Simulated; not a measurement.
With PBE in a plane-wave PAW code, Na in the bcc (W type) structure (Im-3m) relaxes to a = 4.197 Å.

Electronic character: metallic (no gap).

An equation-of-state fit gives a bulk modulus of 7.8 GPa. The relaxed-ion elastic constants in GPa are C11 = 8.7, C12 = 7.3, C44 = 6.2. The elastic constants imply a Debye temperature near 163 K.

Measured, for comparison: a (Å) 4.214 [static lattice; 0 K; as given in Daniel Mejia-Rodriguez, S. B. Trickey, Physical review. B. (2018), arXiv:1807.09216] against 4.197; B₀ (GPa) 7.9 [static lattice; 0 K; as given in Daniel Mejia-Rodriguez, S. B. Trickey, Physical review. B. (2018), arXiv:1807.09216] against 7.8; C11 (GPa) 8.2 [temperature not stated; as given in arXiv:1601.06701] against 8.7. The calculation is for a static lattice.

The cell was relaxed with PBE under the symmetry of its start. As this level gives no gap, shear constants depend on the k-mesh and smearing (Fermi–Dirac, 0.1 eV here).

Potentials: the later of the program's two PAW sets.
